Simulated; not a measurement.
According to HSE06 (plane waves, PAW), BaTiO₃ in the cubic perovskite structure (Pm-3m) relaxes to a = 3.977 Å. Ba has 12 nearest neighbours from 2.81 Å (cuboctahedral); Ti has 6 nearest neighbours from 1.99 Å (octahedral).

The Kohn–Sham gap is 3.25 eV (indirect). The valence maximum lies at R and the conduction minimum at Γ.

An equation-of-state fit gives a bulk modulus of 186 GPa. Bader charges are Ba +1.59, Ti +2.41, O -1.33 e.

Measured, for comparison: gap (eV) 3.20 [temperature not stated; as given in Yu-ichiro Matsushita, Kazuma Nakamura, Atsushi Oshiyama, Physical Review B (2011), arXiv:1104.2769] against 3.25 (no spin–orbit coupling); a (Å) 4.001 [high temperature; as given in Yubo Zhang, Jianwei Sun, John P. Perdew et al., Physical review. B. (2017), arXiv:1702.04817] against 3.977; B₀ (GPa) 162 [temperature not stated; as given in Yu-ichiro Matsushita, Kazuma Nakamura, Atsushi Oshiyama, Physical Review B (2011), arXiv:1104.2769] against 186. The calculation is for a static lattice.

This is a known high-temperature phase of the composition, computed here at zero pressure and temperature. The cell was relaxed with HSE06 under the symmetry of its start; whether a distortion lowers the energy is not shown. The run is not spin-polarised. The hybrid was solved on a coarse mesh, the path and, where they were found, the r²SCAN edge points; its band edges are the extreme levels among these. Spin–orbit coupling is left out wherever it is not named.

Potentials: the later of the program's two PAW sets.
